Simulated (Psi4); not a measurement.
# C3H6S (propylene sulfide), step by step

We compute a geometry optimisation (singlet C3H6S, PBEh-3c/def2-mSVP), then a single-point energy (doublet C3H6S+, UPBEh-3c/def2-mSVP), then a structure relaxation (doublet C3H6S+, UPBEh-3c/def2-mSVP), then the energy (singlet C3H6S, PBEh-3c/def2-mSVP) of C3H6S. 

Program for the calculation: Psi4 1.11.

**Measured values to compare with.**

NIST CCCBDB quotes, for the gas: dipole moment 1.95 D.

The runs below are set against these values where they give the same quantity.

## (1) Starting point

The species is C3H6S (10 atoms), meant as a singlet with charge 0. SMILES: `CC1CS1`. All atoms were displaced at random from a relaxed shape. The run starts from this shape.

Bond lengths: C1–C2 1.530 Å, C2–C3 1.473 Å, C3–S4 1.798 Å, C1–H5 1.156 Å, C1–H6 1.063 Å, C1–H7 1.043 Å, C2–H8 1.071 Å, C3–H9 0.976 Å, C3–H10 1.069 Å. Some angles: C1–C2–C3 122.0°, C2–C3–S4 72.0°, C1–C2–H8 111.4°, C3–C2–H8 126.2°, C2–C1–H5 117.8°, C2–C1–H6 108.2°, C2–C1–H7 111.1°, C2–C3–H9 113.4°, C2–C3–H10 116.0°, S4–C3–H9 112.4°. A long bond or contact: C2–S4 1.941 Å.

## (2) A geometry optimisation at PBEh-3c/def2-mSVP (density fitting) (run 1)

c3h6s.in reads:

```
memory 1.6 GB

molecule geom {
  0 1
  C     -1.34839140     1.92363537     0.26060457
  C      0.45271224     0.03445916    -0.98357788
  C      1.74867508    -1.94782953     0.47866007
  S     -0.91167380    -3.36801730    -1.08662276
  H     -3.11269073     2.54216730    -0.86763751
  H     -2.04232529     1.10622111     1.95894301
  H     -0.40125689     3.57379713     0.77752214
  H      0.79598477     0.50858577    -2.92107250
  H      1.49567854    -1.79824826     2.29884616
  H      3.54660964    -2.53796077    -0.22702414
  units au
  symmetry c1
}


result, w = opt('pbeh-3c', return_wfn=True)
print_variables()
```

On the command line:

```sh
$ psi4 -i c3h6s.in -o c3h6s.out -n 1
```

c3h6s.out:

```text
[...]
  Running in c1 symmetry.
[...]
  Nuclear repulsion =  159.227881517846214
[...]
  Multiplicity = 1
[...]
  Nalpha       = 20
  Nbeta        = 20
[...]
    Number of basis functions: 75
[...]
   @DF-RKS iter   1:  -515.20049259951588   -1.96111e-01   7.45749e-03 DIIS/ADIIS
[...]
   @DF-RKS iter   6:  -515.39337047835056   -4.54747e-12   6.19896e-09 DIIS
[...]
  @DF-RKS Final Energy:  -515.39337047835056
   => Energetics <=
    Nuclear Repulsion Energy =            160.9866224317659373
    One-Electron Energy =               -1026.7746004988282493
    Two-Electron Energy =                 376.1010800658257835
    DFT Exchange-Correlation Energy =     -25.7155635949322061
    Empirical Dispersion Energy =           0.0090911178182220
    VV10 Nonlocal Energy =                  0.0000000000000000
    Total Energy =                       -515.3933704783505618
[...]
 Multipole Moments:
 ------------------------------------------------------------------------------------
     Multipole            Electronic (a.u.)      Nuclear  (a.u.)        Total (a.u.)
 ------------------------------------------------------------------------------------
 L = 1.  Multiply by 2.5417464519 to convert [e a0] to [Debye]
 Dipole X            :         -0.9039669            1.3427508            0.4387839
 Dipole Y            :         -5.1717368            5.8461581            0.6744214
 Dipole Z            :         -1.9492729            2.1616827            0.2124098
 Magnitude           :                                                    0.8321619
[...]
  -Total Gradient:
     Atom            X                  Y                   Z
    ------   -----------------  -----------------  -----------------
       1       -0.000005376297     0.000012936000    -0.000008324101
       2       -0.000008120359    -0.000016589605     0.000016704815
       3        0.000011949393    -0.000003794545    -0.000026229284
       4        0.000011926967     0.000018835560    -0.000001774213
       5        0.000004869982    -0.000000585260     0.000006234146
       6       -0.000004724266     0.000003452715     0.000004018619
       7        0.000000676763    -0.000005391598    -0.000003943673
       8        0.000002577196    -0.000002297434    -0.000003048563
       9       -0.000005318536    -0.000001065670     0.000021242463
      10       -0.000001928480    -0.000002001936    -0.000001269288
[...]
    Final optimized geometry and variables:
    Molecular point group: c1
    Full point group: C1
    Geometry (in Bohr), charge = 0, multiplicity = 1:
    C           -1.068581275763     3.265849544562     0.810831741351
    C            0.505648337362     1.315444351595    -0.523103294345
    C            2.044405043944    -0.486453428127     0.947565376644
    S           -0.641927058900    -1.910073882491    -0.601529716532
    H           -2.655585814444     3.865644671115    -0.354067459005
    H           -1.824750158705     2.522810161046     2.575727148961
    H            0.067273227489     4.934019802426     1.241614956644
    H            1.312649673487     1.932334799649    -2.306580587056
    H            1.943103029292    -0.386662108514     2.992484100855
    H            3.882061127245    -1.029849881773     0.225217082527
[...]
```

On the terminal:

```text
Optimizer: Optimization complete!
```

It took 40 s on 1 thread of Intel Xeon 6975P-C (Granite Rapids), shared host; peak memory 0.7 GiB.

Steps, from the record of the run:

| step | energy from the first frame kept (eV) | largest force (eV/Å) |
| --- | --- | --- |
| 0 | 0.0000 | 5.5324 |
| 1 | -0.6239 | 2.0099 |
| 2 | -0.7521 | 0.9529 |
| 3 | -0.7791 | 0.2493 |
| 4 | -0.7804 | 0.0739 |
| 5 | -0.7805 | 0.0291 |
| 6 | -0.7807 | 0.0089 |
| 7 | -0.7807 | 0.0015 |

After the run. Bond lengths: C1–C2 1.502 Å, C2–C3 1.476 Å, C2–S4 1.812 Å, C3–S4 1.806 Å, C1–H5 1.089 Å, C1–H6 1.089 Å, C1–H7 1.092 Å, C2–H8 1.086 Å, C3–H9 1.085 Å, C3–H10 1.084 Å. Some angles: C1–C2–C3 120.1°, C1–C2–S4 118.2°, C3–C2–S4 65.7°, C2–C3–S4 66.2°, C2–S4–C3 48.1°, C1–C2–H8 114.8°, C3–C2–H8 115.8°, S4–C2–H8 113.3°, C2–C1–H5 111.2°, C2–C1–H6 111.0°.

## (3) The doublet cation: the energy at UPBEh-3c/def2-mSVP (density fitting) (run 2)

input.inp reads:

```
memory 1.6 GB

molecule molecule1 {
  1 2
  C     -1.32024582     1.85893871     0.31574489
  C      0.25398486    -0.09146652    -1.01819011
  C      1.79274160    -1.89336385     0.45247980
  S     -0.89359101    -3.31698524    -1.09661563
  H     -2.90724916     2.45873400    -0.84915410
  H     -2.07641406     1.11589839     2.08064138
  H     -0.18439192     3.52710956     0.74652875
  H      1.06098484     0.52542323    -2.80166638
  H      1.69143905    -1.79357308     2.49739780
  H      3.63039632    -2.43676026    -0.26986801
  units bohr
}

set reference uks

E, wfn = energy('pbeh-3c', return_wfn=True)
print_variables()
```

On the command line:

```sh
$ psi4 input.inp input.out -n 1
```

input.out:

```text
[...]
  Running in c1 symmetry.
[...]
  Nuclear repulsion =  160.986609312741791
[...]
  Multiplicity = 2
[...]
  Nalpha       = 20
  Nbeta        = 19
[...]
    Number of basis functions: 75
[...]
   @DF-UKS iter   1:  -514.88537157335281    2.03806e-01   7.66887e-03 ADIIS/DIIS
[...]
   @DF-UKS iter  10:  -515.06567122087813   -7.27935e-08   7.97761e-07 DIIS
[...]
   @S^2 Observed:                7.554450929E-01
[...]
    Orbital Energies [Eh]
    ---------------------
    Alpha Occupied:
       1A    -89.916370     2A    -10.728469     3A    -10.718884
       4A    -10.633719     5A     -8.554408     6A     -6.451329
       7A     -6.440152     8A     -6.436900     9A     -1.247195
      10A     -1.033702    11A     -0.965640    12A     -0.889093
      13A     -0.798821    14A     -0.747291    15A     -0.688032
      16A     -0.669118    17A     -0.646687    18A     -0.617715
      19A     -0.608414    20A     -0.593814
    Alpha Virtual:
      21A     -0.206449    22A     -0.153856    23A     -0.054003
      24A     -0.038350    25A     -0.015926    26A      0.007939
[...]
  @DF-UKS Final Energy:  -515.06567122087813
   => Energetics <=
    Nuclear Repulsion Energy =            160.9866093127417912
    One-Electron Energy =               -1016.2122412325842333
    Two-Electron Energy =                 365.6608439934367993
    DFT Exchange-Correlation Energy =     -25.5099744120017284
    Empirical Dispersion Energy =           0.0090911175293770
    VV10 Nonlocal Energy =                  0.0000000000000000
    Total Energy =                       -515.0656712208781300
  UHF NO Occupations:
  HONO-2 :   18  A 1.9993492
  HONO-1 :   19  A 1.9982185
[...]
 Multipole Moments:
 ------------------------------------------------------------------------------------
     Multipole            Electronic (a.u.)      Nuclear  (a.u.)        Total (a.u.)
 ------------------------------------------------------------------------------------
 L = 1.  Multiply by 2.5417464519 to convert [e a0] to [Debye]
 Dipole X            :         -0.8663393            1.3427495            0.4764103
 Dipole Y            :         -5.7656955            5.8461583            0.0804629
 Dipole Z            :         -2.1045552            2.1616833            0.0571281
 Magnitude           :                                                    0.4865230
[...]
```

Wall time 8.1 s (1 thread of Intel Xeon 6975P-C (Granite Rapids), shared host); peak memory 0.64 GiB.

## (4) The doublet cation: a structure relaxation at UPBEh-3c/def2-mSVP (density fitting) (run 3)

job.py reads:

```python
import psi4

psi4.set_memory('1600 MB')
psi4.set_num_threads(1)
psi4.core.set_output_file('c3h6s.out', False)

mol = psi4.geometry("""
1 2
C
C 1 1.502497
C 2 1.475776 1 120.13262
S 3 1.805633 2 66.15706 1 109.67333
H 1 1.089042 2 111.21246 3 -154.98785
H 1 1.089483 5 107.88969 2 -121.96014
H 1 1.092021 5 107.87939 6 -116.86448
H 2 1.086115 3 115.81635 4 -105.24423
H 3 1.084737 2 117.86268 8 147.09015
H 3 1.083721 9 114.15035 2 146.37933
symmetry c1
""")

psi4.set_options({
    'reference': 'uks',
})

result, w = psi4.optimize('PBEH-3C', molecule=mol, return_wfn=True)
print('E =', round(result, 9))
print(mol.to_string(dtype='xyz', units='Angstrom'))
for k, v in sorted(psi4.core.scalar_variables().items()):
    print(f'{k:45s} {v:18.10f}')
```

On the command line:

```sh
$ python job.py
```

c3h6s.out:

```text
[...]
  Running in c1 symmetry.
[...]
  Nuclear repulsion =  160.986597930334085
[...]
  Multiplicity = 2
[...]
  Nalpha       = 20
  Nbeta        = 19
[...]
    Number of basis functions: 75
[...]
   @DF-UKS iter   1:  -514.88537161533532    2.03805e-01   7.66887e-03 DIIS/ADIIS
[...]
   @DF-UKS iter   8:  -515.06834940219585   -6.59384e-12   6.59605e-09 DIIS
[...]
   @S^2 Observed:                7.555125535E-01
[...]
  @DF-UKS Final Energy:  -515.06834940219585
   => Energetics <=
    Nuclear Repulsion Energy =            160.1254434305474774
    One-Electron Energy =               -1014.5720754188080264
    Two-Electron Energy =                 364.8728165017128617
    DFT Exchange-Correlation Energy =     -25.5037290967199155
    Empirical Dispersion Energy =           0.0091951810718164
    VV10 Nonlocal Energy =                  0.0000000000000000
    Total Energy =                       -515.0683494021958495
  UHF NO Occupations:
  HONO-2 :   18  A 1.9993107
  HONO-1 :   19  A 1.9982168
[...]
 Multipole Moments:
 ------------------------------------------------------------------------------------
     Multipole            Electronic (a.u.)      Nuclear  (a.u.)        Total (a.u.)
 ------------------------------------------------------------------------------------
 L = 1.  Multiply by 2.5417464519 to convert [e a0] to [Debye]
 Dipole X            :          4.2870866           -4.7291184           -0.4420317
 Dipole Y            :         -0.0783689           -0.0766447           -0.1550137
 Dipole Z            :          4.1773882           -3.9875916            0.1897966
 Magnitude           :                                                    0.5054147
[...]
  -Total Gradient:
     Atom            X                  Y                   Z
    ------   -----------------  -----------------  -----------------
       1       -0.000044078987    -0.000018873914     0.000054671298
       2        0.000042835243     0.000030251162    -0.000022302534
       3       -0.000129818577    -0.000101461082     0.000018729980
       4        0.000057674494     0.000044949348    -0.000007650323
       5        0.000012979314    -0.000001574758    -0.000017639374
       6        0.000016449423     0.000006404162    -0.000013405832
       7        0.000008936311     0.000006753223     0.000002815329
       8       -0.000002806766    -0.000000909026     0.000000231095
       9        0.000017229150     0.000010445256    -0.000009343019
      10        0.000015589325     0.000011606488    -0.000000018622
[...]
    Final optimized geometry and variables:
    Molecular point group: c1
    Full point group: C1
    Geometry (in Angstrom), charge = 1, multiplicity = 2:
    C
    C             1    1.500412
    C             2    1.461776      1  122.353508
    S             3    1.818687      2   68.018520      1  105.963338
    H             1    1.087242      2  111.521156      3 -153.304927
    H             1    1.088680      5  109.288825      2 -125.632259
    H             1    1.092098      5  107.830711      6 -116.951838
    H             2    1.088819      3  116.595410      4  -99.721255
    H             3    1.088086      2  119.871163      8  156.284936
    H             3    1.087666      9  114.615117      2  153.815376
[...]
```

Run time: 56 s. Hardware: 1 thread of Intel Xeon 6975P-C (Granite Rapids), shared host; peak memory 0.7 GiB.

The path in brief:

| step | energy from the first frame kept (eV) | largest force (eV/Å) |
| --- | --- | --- |
| 0 | 0.0000 | 1.0949 |
| 1 | -0.0605 | 0.5290 |
| 2 | -0.0691 | 0.3108 |
| 3 | -0.0726 | 0.1099 |
| 4 | -0.0728 | 0.0408 |
| 5 | -0.0729 | 0.0202 |
| 6 | -0.0729 | 0.0085 |

After the run. Bond lengths: C1–C2 1.500 Å, C2–C3 1.462 Å, C2–S4 1.859 Å, C3–S4 1.819 Å, C1–H5 1.087 Å, C1–H6 1.089 Å, C1–H7 1.092 Å, C2–H8 1.089 Å, C3–H9 1.088 Å, C3–H10 1.088 Å. Some angles: C1–C2–C3 122.4°, C1–C2–S4 115.8°, C3–C2–S4 65.2°, C2–C3–S4 68.0°, C2–S4–C3 46.8°, C1–C2–H8 116.2°, C3–C2–H8 116.6°, S4–C2–H8 109.0°, C2–C1–H5 111.5°, C2–C1–H6 113.0°.

## (5) A single-point energy at PBEh-3c/def2-mSVP (density fitting) (run 4)

input.dat reads:

```
memory 1.6 GB

molecule {
  0 1
  C     -1.27008493     1.88879827     0.28676216
  C      0.30196123    -0.05890087    -1.04532090
  C      1.85931665    -1.88724113     0.31938639
  S     -0.96253956    -3.33526645    -1.00427605
  H     -2.88886590     2.45374890    -0.84536709
  H     -1.91872775     1.26831048     2.13791519
  H     -0.07850300     3.55157962     0.55956680
  H      0.89259324     0.40630434    -2.96061124
  H      1.85636112    -1.90227013     2.37551424
  H      3.57805091    -2.61710439    -0.53961507
  units au
  symmetry c1
}


e, wfn = energy("pbeh-3c", return_wfn=True)
```

On the command line:

```sh
$ psi4 -n 1 input.dat output.dat
```

output.dat:

```text
[...]
  Running in c1 symmetry.
[...]
  Nuclear repulsion =  160.125452037631987
[...]
  Multiplicity = 1
[...]
  Nalpha       = 20
  Nbeta        = 20
[...]
    Number of basis functions: 75
[...]
   @DF-RKS iter   1:  -515.22353516470139   -1.78891e-01   7.51026e-03 DIIS/ADIIS
[...]
   @DF-RKS iter   8:  -515.39064410154219   -2.64977e-08   7.84994e-07 DIIS
[...]
    Orbital Energies [Eh]
    ---------------------
    Doubly Occupied:
       1A    -89.561433     2A    -10.493151     3A    -10.480065
       4A    -10.441171     5A     -8.201389     6A     -6.092755
       7A     -6.089149     8A     -6.082753     9A     -0.964787
      10A     -0.813561    11A     -0.685622    12A     -0.656533
      13A     -0.555313    14A     -0.508145    15A     -0.479508
      16A     -0.450319    17A     -0.429556    18A     -0.366426
      19A     -0.332645    20A     -0.262707
[...]
  @DF-RKS Final Energy:  -515.39064410154219
   => Energetics <=
    Nuclear Repulsion Energy =            160.1254520376319874
    One-Electron Energy =               -1025.1105301671811958
    Two-Electron Energy =                 375.2935984234403577
    DFT Exchange-Correlation Energy =     -25.7083595789691479
    Empirical Dispersion Energy =           0.0091951835359418
    VV10 Nonlocal Energy =                  0.0000000000000000
    Total Energy =                       -515.3906441015421933
[...]
 Multipole Moments:
 ------------------------------------------------------------------------------------
     Multipole            Electronic (a.u.)      Nuclear  (a.u.)        Total (a.u.)
 ------------------------------------------------------------------------------------
 L = 1.  Multiply by 2.5417464519 to convert [e a0] to [Debye]
 Dipole X            :         -0.9690526            1.4539724            0.4849198
 Dipole Y            :         -5.0190344            5.7286969            0.7096625
 Dipole Z            :         -1.6447772            1.8273798            0.1826026
 Magnitude           :                                                    0.8786989
[...]
```

Wall time 6 s (1 thread of Intel Xeon 6975P-C (Granite Rapids), shared host); peak memory 0.64 GiB.

## (6) What came out

```
                                                               quantity          value
                      run 1, PBEh-3c/def2-mSVP: total energy at the end  -515.39337 Eh
                                run 1, PBEh-3c/def2-mSVP: dipole moment         2.12 D
                                  run 1, PBEh-3c/def2-mSVP: HOMO energy       -7.29 eV
                                  run 1, PBEh-3c/def2-mSVP: LUMO energy        1.41 eV
                                run 1, PBEh-3c/def2-mSVP: HOMO–LUMO gap        8.70 eV
                                    doublet cation, run 2: total energy  -515.06567 Eh
              doublet cation, run 2: HOMO energy (highest over α and β)      -16.08 eV
               doublet cation, run 2: LUMO energy (lowest over α and β)      -10.46 eV
                                            doublet cation, run 2: ⟨S²⟩          0.755
                         doublet cation, run 3: total energy at the end  -515.06835 Eh
              doublet cation, run 3: HOMO energy (highest over α and β)      -15.96 eV
               doublet cation, run 3: LUMO energy (lowest over α and β)      -10.30 eV
                                            doublet cation, run 3: ⟨S²⟩          0.756
                                 run 4, PBEh-3c/def2-mSVP: total energy  -515.39064 Eh
                                run 4, PBEh-3c/def2-mSVP: dipole moment         2.23 D
                                  run 4, PBEh-3c/def2-mSVP: HOMO energy       -7.15 eV
                                  run 4, PBEh-3c/def2-mSVP: LUMO energy        1.39 eV
                                run 4, PBEh-3c/def2-mSVP: HOMO–LUMO gap        8.54 eV
adiabatic ionisation energy (to the doublet cation, no zero-point term)       8.844 eV
```

**Reading.** The adiabatic ionisation energy (to the doublet cation, no zero-point term) is 8.84 eV (853 kJ/mol). The optimisation (run 1, PBEh-3c/def2-mSVP) took 8 steps and changed the energy by -0.781 eV. At PBEh-3c/def2-mSVP: The measured dipole moment is 1.95 D (NIST CCCBDB); the computed value is 0.17 D (8 %) too high. The optimisation (doublet cation, run 3) took 7 steps and changed the energy by -0.073 eV.
